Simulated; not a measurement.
# NH4 (doublet): correlated methods under varied settings at distance N1–H4 along a hydrogen transfer = 0.942 Å

What do other methods and options give for NH4 (doublet) at this geometry, and how long do they take?

The runs use an electronic-structure code, Gaussian basis; the settings change from run to run.

6 further runs of the same task are left out: 1 for a mislabelled method, 5 that didn't finish.

### Step 1. The geometry

The geometry derives from fragments relaxed apart (PBE0/def2-TZVP) and kept rigid, so it is no stationary point. A hydrogen atom is moved between rigid fragments.

5 atoms, charge 0, spin multiplicity 2.

Atoms are counted from 1 here; the program's logs count them from 0.

Bond lengths: N1–H2 1.012 Å, N1–H3 1.012 Å, N1–H4 0.942 Å. Angles: H2–N1–H3 107.1°, H2–N1–H4 107.1°, H3–N1–H4 107.1°.

### Step 2. BCCD on UHF/cc-pVDZ

in.yaml reads:

```yaml
crystal:
  periodic: [false, false, false]
  atoms:
    - {symbol: N, position_ang: [-0.132454, -0.031601, -0.049187]}
    - {symbol: H, position_ang: [-0.429734, 0.936233, -0.049186]}
    - {symbol: H, position_ang: [-0.429733, -0.433900, 0.831073]}
    - {symbol: H, position_ang: [0.809546, -0.031600, -0.049187]}
    - {symbol: H, position_ang: [1.890546, -0.031600, -0.049187]}
basis:
  gaussian: {orbitals: cc-pVDZ}
magnetization: {spin_polarized: true, initial_magnetization: 1}
correlation: {method: bccd, electrons: all}
```

Command:

```
dft run in.yaml --threads 1 --pin off --events-out ev --progress --plain --max-ram 2393MiB
```

The program printed:

```text
Functional definition: HF
  name "HF"
  cite "Fock, Z. Phys. 61, 126 (1930) doi:10.1007/BF01340294"
  parent pbe
  exchange = exact_x
  correlation = 0
308 factors; integrals over basis functions are off by at most 1.1e-3 eV
mean field evaluation 1: about -1539.6667 eV, gradient 2.0e1 eV
mean field evaluation 2: about -1539.6669 eV, gradient 2.0e1 eV
mean field evaluation 4: about -1541.6165 eV, gradient 2.2e0 eV
mean field evaluation 8: about -1541.6916 eV, gradient 8.9e-4 eV
mean field evaluation 16: about -1541.6876 eV, gradient 3.3e-1 eV
mean field evaluation 32: about -1537.8266 eV, gradient 3.4e-3 eV
mean field -1541.69147835 eV, -56.6561168333 hartree, gradient 4.1e-6 eV, S^2 0.755657; 0 other end points of the search recorded, 0 dependent functions left out
reference -1541.69147835 eV, -56.6561168333 hartree; 6, 5 occupied and 28, 29 virtual orbitals, 308 factors
second order -5.27900713 eV of doubles, -0.00000000 eV of singles
cycle   1  -5.59589321 eV  change   -3.2e-1 eV  update   4.0e-2
cycle   2  -5.72835354 eV  change   -1.3e-1 eV  update   1.4e-2
cycle   3  -5.74345650 eV  change   -1.5e-2 eV  update   6.7e-3
cycle   4  -5.74285052 eV  change    6.1e-4 eV  update   3.7e-3
cycle   5  -5.74229282 eV  change    5.6e-4 eV  update   1.9e-3
cycle   6  -5.74241736 eV  change   -1.2e-4 eV  update   7.8e-4
cycle   7  -5.74231938 eV  change    9.8e-5 eV  update   3.1e-4
cycle   8  -5.74234099 eV  change   -2.2e-5 eV  update   1.1e-4
cycle   9  -5.74232348 eV  change    1.8e-5 eV  update   3.4e-5
cycle  10  -5.74233248 eV  change   -9.0e-6 eV  update   1.1e-5
Total energy: -1547.43381083 eV, -56.8671436597 hartree
```

Wall time 0.72 s (1 thread of Arm Neoverse V1, shared host).

From the report: ⟨S²⟩ of the determinant 0.756 (pure doublet: 0.75); correlation -5.7423 eV; largest double amplitude 0.03.

### Step 3. NEVPT2(3,2)/6-31G*

Edit in.yaml of step 2 so:

```diff
@@ -9,4 +9,4 @@
 basis:
-  gaussian: {orbitals: cc-pVDZ}
-magnetization: {spin_polarized: true, initial_magnetization: 1}
-correlation: {method: bccd, electrons: all}
+  gaussian: {orbitals: "6-31G*"}
+magnetization: {spin_polarized: false, initial_magnetization: 1}
+correlation: {method: sc_nevpt2, electrons: valence, active_space: {window: {electrons: 3, orbitals: 2}, states: [{multiplicity: 2, weights: [1, 1]}], root: 1}}
```

Launched as before.

The program printed:

```text
Functional definition: HF
  name "HF"
  cite "Fock, Z. Phys. 61, 126 (1930) doi:10.1007/BF01340294"
  parent pbe
  exchange = exact_x
  correlation = 0
437 factors; integrals over basis functions are off by at most 1.5e-7 eV
mean field evaluation 1: about -1539.4508 eV, gradient 2.6e1 eV
mean field evaluation 2: about -1539.4504 eV, gradient 2.6e1 eV
mean field evaluation 4: about -1541.2174 eV, gradient 3.0e0 eV
mean field evaluation 8: about -1541.2794 eV, gradient 3.3e-4 eV
mean field -1541.27940597 eV, -56.6409734529 hartree, gradient 6.3e-7 eV, S^2 0.750000; 0 other end points of the search recorded, 0 dependent functions left out
reference -1541.27940597 eV, -56.6409734529 hartree; 6, 5 occupied and 17, 18 virtual orbitals, 437 factors
state -1540.52019864 eV, -56.6130730978 hartree
state -1536.70784243 eV, -56.4729715912 hartree
state -1540.52019864 eV, -56.6130730978 hartree; corrected -1546.00724186 eV, -56.8147182169 hartree
state -1536.70784243 eV, -56.4729715912 hartree; corrected -1541.50586848 eV, -56.6492957964 hartree
Total energy: -1541.50586848 eV, -56.6492957964 hartree
```

Run time: 0.18 s. Hardware: 1 thread of Arm Neoverse V1, shared host.

From the report: 2 determinants; active occupations (of the averaged states) 1.50, 1.50.

### Step 4. MP2 on UHF/6-31G

in.yaml reads:

```yaml
crystal:
  periodic: [false, false, false]
  atoms:
    - {symbol: N, position_ang: [-0.132454, -0.031601, -0.049187]}
    - {symbol: H, position_ang: [-0.429734, 0.936233, -0.049186]}
    - {symbol: H, position_ang: [-0.429733, -0.433900, 0.831073]}
    - {symbol: H, position_ang: [0.809546, -0.031600, -0.049187]}
    - {symbol: H, position_ang: [1.890546, -0.031600, -0.049187]}
basis:
  gaussian: {orbitals: 6-31G}
magnetization: {spin_polarized: true, initial_magnetization: 1}
correlation: {method: mp2, electrons: outside_noble_gas}
output: {forces: true}
```

Launched as before.

The program printed, shortened:

```text
Functional definition: HF
  name "HF"
  cite "Fock, Z. Phys. 61, 126 (1930) doi:10.1007/BF01340294"
  parent pbe
[...]
260 factors; integrals over basis functions are off by at most 3.7e-4 eV
[...]
mean field -1540.73305172 eV, -56.6208953044 hartree, gradient 1.2e-6 eV, S^2 0.755294; 0 other end points of the search recorded, 0 dependent functions left out
1 core orbitals not correlated: weight in the atoms' cores, before any rotation towards them, 1.000 or more for the frozen orbitals, at most 0.000 for the correlated occupied ones
reference -1540.73305172 eV, -56.6208953044 hartree; 5, 4 occupied and 11, 12 virtual orbitals, 260 factors
second order -3.16195039 eV of doubles, -0.00000000 eV of singles
[...]
Total energy: -1543.89500211 eV, -56.7370948378 hartree
Atom 0 at    -0.132454    -0.031601    -0.049187 Å, force    -5.315690     0.461376     0.718141 eV/Å
Atom 1 at    -0.429734     0.936233    -0.049186 Å, force    -0.430773     0.378351    -0.373698 eV/Å
Atom 2 at    -0.429733    -0.433900     0.831073 Å, force    -0.430773    -0.497154     0.188781 eV/Å
Atom 3 at     0.809546    -0.031600    -0.049187 Å, force     3.695907    -0.383066    -0.596249 eV/Å
Atom 4 at     1.890546    -0.031600    -0.049187 Å, force     2.481329     0.040493     0.063027 eV/Å
Dipole moment:     0.092927     0.235700     0.366869 e Å
```

Run time: 0.15 s. Hardware: 1 thread of Arm Neoverse V1, shared host.

From the report: ⟨S²⟩ of the determinant 0.755 (pure doublet: 0.75).

### Step 5. MRCISD+Q(3,4)/def2-mTZVP

Edit in.yaml of step 4 so:

```diff
@@ -9,5 +9,5 @@
 basis:
-  gaussian: {orbitals: 6-31G}
-magnetization: {spin_polarized: true, initial_magnetization: 1}
-correlation: {method: mp2, electrons: outside_noble_gas}
-output: {forces: true}
+  gaussian: {orbitals: def2-mTZVP}
+magnetization: {spin_polarized: false, initial_magnetization: 1}
+correlation: {method: fic_mrcisd_q, electrons: all, active_space: {window: {electrons: 3, orbitals: 4}}}
+scf: {lower_state_search: full}
```

Same command.

The program printed, shortened:

```text
Functional definition: HF
  name "HF"
  cite "Fock, Z. Phys. 61, 126 (1930) doi:10.1007/BF01340294"
  parent pbe
[...]
301 factors; integrals over basis functions are off by at most 1.1e-3 eV
[...]
mean field -1541.97284235 eV, -56.6664567697 hartree, gradient 1.5e-6 eV, S^2 0.750000; 3 other end points of the search recorded, 0 dependent functions left out
reference -1541.97284235 eV, -56.6664567697 hartree; 6, 5 occupied and 25, 26 virtual orbitals, 301 factors
state -1542.57986448 eV, -56.6887644214 hartree
contracted CI cycle   1: correlation 0.00000000 eV, 0.0000000000 hartree, residual 3.70e1 eV
contracted CI cycle   2: correlation -4.91288059 eV, -0.1805450315 hartree, residual 4.74e0 eV
contracted CI cycle   3: correlation -5.10618392 eV, -0.1876487981 hartree, residual 1.49e0 eV
contracted CI cycle   4: correlation -5.12191517 eV, -0.1882269108 hartree, residual 3.45e-1 eV
contracted CI cycle   5: correlation -5.12342056 eV, -0.1882822329 hartree, residual 1.55e-1 eV
contracted CI cycle   6: correlation -5.12365561 eV, -0.1882908706 hartree, residual 5.21e-2 eV
contracted CI cycle   7: correlation -5.12369586 eV, -0.1882923499 hartree, residual 2.75e-2 eV
contracted CI cycle   8: correlation -5.12370360 eV, -0.1882926345 hartree, residual 9.80e-3 eV
contracted CI cycle   9: correlation -5.12370465 eV, -0.1882926730 hartree, residual 3.76e-3 eV
contracted CI cycle  10: correlation -5.12370480 eV, -0.1882926783 hartree, residual 1.44e-3 eV
state -1542.57986448 eV, -56.6887644214 hartree; corrected -1547.98926983 eV, -56.8875564014 hartree
Total energy: -1547.98926983 eV, -56.8875564014 hartree
```

Run time: 0.81 s. Hardware: 1 thread of Arm Neoverse V1, shared host.

From the report: 24 determinants; active occupations 1.98, 1.00, 0.02, 0.00.

### Step 6. CASSCF(3,2)/def2-mTZVP

Edit in.yaml of step 5 so:

```diff
@@ -11,3 +11,3 @@
 magnetization: {spin_polarized: false, initial_magnetization: 1}
-correlation: {method: fic_mrcisd_q, electrons: all, active_space: {window: {electrons: 3, orbitals: 4}}}
-scf: {lower_state_search: full}
+correlation: {active_space: {window: {electrons: 3, orbitals: 2}}}
+accuracy: high
```

Same command.

The program printed:

```text
Functional definition: HF
  name "HF"
  cite "Fock, Z. Phys. 61, 126 (1930) doi:10.1007/BF01340294"
  parent pbe
  exchange = exact_x
  correlation = 0
576 factors; integrals over basis functions are off by at most 3.8e-9 eV
mean field evaluation 1: about -1539.5152 eV, gradient 3.0e1 eV
mean field evaluation 2: about -1539.5155 eV, gradient 3.0e1 eV
mean field evaluation 4: about -1541.8794 eV, gradient 3.3e0 eV
mean field evaluation 8: about -1541.9729 eV, gradient 5.7e-4 eV
mean field -1541.97285209 eV, -56.6664571276 hartree, gradient 7.8e-9 eV, S^2 0.750000; 0 other end points of the search recorded, 0 dependent functions left out
reference -1541.97285209 eV, -56.6664571276 hartree; 6, 5 occupied and 25, 26 virtual orbitals, 576 factors
state -1541.97285209 eV, -56.6664571276 hartree
Total energy: -1541.97285209 eV, -56.6664571276 hartree
```

It took 0.51 s on 1 thread of Arm Neoverse V1, shared host.

From the report: 2 determinants; active occupations 2.00, 1.00. With so small a space the active step adds no correlation: the energy is the mean field's.

### Step 7. BCCD(T) on ROHF/def2-SVPD

Edit in.yaml of step 6 so:

```diff
@@ -9,5 +9,4 @@
 basis:
-  gaussian: {orbitals: def2-mTZVP}
+  gaussian: {orbitals: def2-SVPD}
 magnetization: {spin_polarized: false, initial_magnetization: 1}
-correlation: {active_space: {window: {electrons: 3, orbitals: 2}}}
-accuracy: high
+correlation: {method: bccd_t, electrons: outside_noble_gas, diis_vectors: 4}
```

Same command.

The program printed, shortened:

```text
Functional definition: HF
  name "HF"
  cite "Fock, Z. Phys. 61, 126 (1930) doi:10.1007/BF01340294"
  parent pbe
[...]
510 factors; integrals over basis functions are off by at most 1.3e-3 eV
[...]
mean field -1540.60075031 eV, -56.6160333171 hartree, gradient 8.0e-7 eV, S^2 0.750000; 0 other end points of the search recorded, 0 dependent functions left out
1 core orbitals not correlated: weight in the atoms' cores, before any rotation towards them, 1.000 or more for the frozen orbitals, at most 0.000 for the correlated occupied ones
reference -1540.60075031 eV, -56.6160333171 hartree; 5, 4 occupied and 46, 47 virtual orbitals, 510 factors
second order -5.59292062 eV of doubles, -0.03112238 eV of singles
cycle   1  -5.90480705 eV  change   -2.8e-1 eV  update   4.9e-2
[...]
cycle  12  -6.06117694 eV  change    9.2e-7 eV  update   7.3e-6
perturbative correction -0.16637127 eV, -0.0061140312 hartree
Total energy: -1546.82829852 eV, -56.8448914926 hartree
```

It took 1.9 s on 1 thread of Arm Neoverse V1, shared host.

From the report: correlation -6.2275 eV; largest double amplitude 0.02.

### Step 8. CCSD(T)/6-31++G**

Edit in.yaml of step 7 so:

```diff
@@ -9,4 +9,6 @@
 basis:
-  gaussian: {orbitals: def2-SVPD}
+  gaussian: {orbitals: "6-31++G**"}
 magnetization: {spin_polarized: false, initial_magnetization: 1}
-correlation: {method: bccd_t, electrons: outside_noble_gas, diis_vectors: 4}
+hamiltonian: {xc: {name: r2SCAN}}
+correlation: {method: ccsd_t, electrons: all, diis_vectors: 1}
+output: {forces: true}
```

The command is unchanged.

The program printed, shortened:

```text
Functional definition: r2SCAN
  name "r2SCAN"
  cite "Furness, Kaplan, Ning, Perdew & Sun, J. Phys. Chem. Lett. 11, 8208 (2020) doi:10.1021/acs.jpclett.0c02405"
  cite "Furness, Kaplan, Ning, Perdew & Sun, J. Phys. Chem. Lett. 11, 9248 (2020) doi:10.1021/acs.jpclett.0c03077"
  parent r2scan
[...]
404 factors; integrals over basis functions are off by at most 1.2e-3 eV
[...]
mean field -1551.12158023 eV, -57.0026666854 hartree, gradient 3.7e-6 eV, S^2 0.750000; 1 other end points of the search recorded, 0 dependent functions left out
reference -1541.55256899 eV, -56.6510120084 hartree; 6, 5 occupied and 37, 38 virtual orbitals, 404 factors
second order -5.65214257 eV of doubles, -0.19239069 eV of singles
cycle   1  -5.97701028 eV  change   -1.3e-1 eV  update   4.2e-2
[...]
cycle  19  -6.12654653 eV  change    1.5e-7 eV  update   1.8e-6
perturbative correction -0.13064782 eV, -0.0048012190 hartree
[...]
Total energy: -1547.80976334 eV, -56.8809596596 hartree
Atom 0 at    -0.132454    -0.031601    -0.049187 Å, force    -5.764467     0.051396     0.080003 eV/Å
Atom 1 at    -0.429734     0.936233    -0.049186 Å, force    -0.087334     0.122216    -0.044056 eV/Å
Atom 2 at    -0.429733    -0.433900     0.831073 Å, force    -0.087334    -0.090872     0.092844 eV/Å
Atom 3 at     0.809546    -0.031600    -0.049187 Å, force     3.797418    -0.117776    -0.183323 eV/Å
Atom 4 at     1.890546    -0.031600    -0.049187 Å, force     2.141719     0.035036     0.054532 eV/Å
Dipole moment:     0.038950     0.191667     0.298332 e Å
```

Run time: 7 s. Hardware: 1 thread of Arm Neoverse V1, shared host.

From the report: correlation -6.2572 eV; T1 0.015; largest double amplitude 0.04. The orbitals are Kohn-Sham ones, so correlation energy and T1 don't compare with those on Hartree-Fock orbitals.

### Step 9. CCSDT(Q) on ROHF/6-31G

Edit in.yaml of step 8 so:

```diff
@@ -9,6 +9,5 @@
 basis:
-  gaussian: {orbitals: "6-31++G**"}
+  gaussian: {orbitals: 6-31G}
 magnetization: {spin_polarized: false, initial_magnetization: 1}
-hamiltonian: {xc: {name: r2SCAN}}
-correlation: {method: ccsd_t, electrons: all, diis_vectors: 1}
+correlation: {method: ccsdt_q, electrons: valence, diis_vectors: 12}
 output: {forces: true}
```

Launched as before.

The program printed, shortened:

```text
Functional definition: HF
  name "HF"
  cite "Fock, Z. Phys. 61, 126 (1930) doi:10.1007/BF01340294"
  parent pbe
[...]
395 factors; integrals over basis functions are off by at most 7.8e-8 eV
[...]
mean field -1540.67666948 eV, -56.6188232951 hartree, gradient 2.2e-6 eV, S^2 0.750000; 0 other end points of the search recorded, 0 dependent functions left out
[...]
1 core orbitals not correlated: weight in the atoms' cores, before any rotation towards them, 1.000 or more for the frozen orbitals, at most 0.000 for the correlated occupied ones
reference -1540.67666948 eV, -56.6188232951 hartree; 5, 4 occupied and 11, 12 virtual orbitals, 395 factors
second order -3.18266228 eV of doubles, -0.03122307 eV of singles
cycle   1  -3.43062186 eV  change   -2.2e-1 eV  update   4.3e-2
[...]
cycle  15  -3.62904731 eV  change   -1.2e-8 eV  update   4.4e-7
perturbative correction -0.00792070 eV, -0.0002910802 hartree
[...]
Total energy: -1544.31363749 eV, -56.7524794043 hartree
Atom 0 at    -0.132454    -0.031601    -0.049187 Å, force    -5.491047     0.324119     0.504500 eV/Å
Atom 1 at    -0.429734     0.936233    -0.049186 Å, force    -0.454805     0.547711    -0.344098 eV/Å
Atom 2 at    -0.429733    -0.433900     0.831073 Å, force    -0.454804    -0.540630     0.355121 eV/Å
Atom 3 at     0.809546    -0.031600    -0.049187 Å, force     4.002345    -0.383831    -0.597441 eV/Å
Atom 4 at     1.890546    -0.031600    -0.049187 Å, force     2.398311     0.052630     0.081918 eV/Å
Dipole moment:     0.081257     0.233058     0.362758 e Å
```

Wall time 10 s (1 thread of Arm Neoverse V1, shared host).

From the report: correlation -3.6370 eV; T1 0.017; largest double amplitude 0.05.

### Step 10. The runs in one table

Where basis and cores are those of an earlier FCI/6-31G run (-1544.3136 eV), and the state is the same kind, the miss against it is given.

```tsv
level	correlated	functions	energy (eV)	from FCI (meV)	time
BCCD on UHF/cc-pVDZ	all	34	-1547.4338		0.72 s
NEVPT2(3,2)/6-31G* (excited root 1 of an average)	valence	23	-1541.5059		0.18 s
MP2 on UHF/6-31G	outside noble gas	17	-1543.8950	418.6	0.15 s
MRCISD+Q(3,4)/def2-mTZVP	all	31	-1547.9893		0.81 s
CASSCF(3,2)/def2-mTZVP		31	-1541.9729		0.51 s
BCCD(T) on ROHF/def2-SVPD	outside noble gas	52	-1546.8283		1.9 s
CCSD(T)/6-31++G** (on r2SCAN orbitals)	all	43	-1547.8098		7 s
CCSDT(Q) on ROHF/6-31G	valence	17	-1544.3136	0.0	10 s
```

### Step 11. Results

| quantity | value |
| --- | --- |
| runs | 8 |
| quickest | MP2 on UHF/6-31G, 0.15 s |
| slowest | CCSDT(Q) on ROHF/6-31G, 10 s |

What this shows: Total energies in different bases, with other cores or another treatment of relativity can't be set against each other. CCSDT(Q) on ROHF/6-31G took 67 times as long as MP2 on UHF/6-31G; the jobs differ in more than the method. Among the correlated runs with a miss given, it spans +0 to +419 meV.
